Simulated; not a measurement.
Chalcopyrite CuGaS2 was calculated with r²SCANh (plane waves, PAW).

Settings: plane-wave cutoff 520 eV, 6×6×6 k mesh, Fermi–Dirac smearing 0.01 eV, no spin polarisation, scalar-relativistic PAW data made under PBE.

Cell (measured lattice):

```yaml
crystal:
  lattice:
    - [-2.67560, 2.67560, 5.23900]
    - [2.67560, -2.67560, 5.23900]
    - [2.67560, 2.67560, -5.23900]
  atoms:
    - { symbol: Ga, position: [0.50000, 0.50000, 0.00000] }
    - { symbol: Ga, position: [0.25000, 0.75000, 0.50000] }
    - { symbol: Cu, position: [0.00000, 0.00000, 0.00000] }
    - { symbol: Cu, position: [0.75000, 0.25000, 0.50000] }
    - { symbol: S, position: [0.87500, 0.87867, 0.50367] }
    - { symbol: S, position: [0.12133, 0.62500, 0.99633] }
    - { symbol: S, position: [0.37500, 0.37133, 0.49633] }
    - { symbol: S, position: [0.62867, 0.12500, 0.00367] }
```

Question: What does this level give for the band gap?

Answer: 
- band gap = 1.84 eV (on the SCF k mesh) (direct)

Measured, for comparison: band gap 2.5 eV (temperature not stated, not corrected to a static lattice, direct or pseudo-direct at Γ; as tabulated in Ghosh et al. (2024), arXiv:2401.16805).

Note: cell and atoms aren't relaxed at this level (largest force component 0.42 eV/Å, pressure -1.1 GPa).

Spin–orbit coupling is not included.

The computed numbers hold no vibrational or temperature effects.

The program is a code for electronic structure.
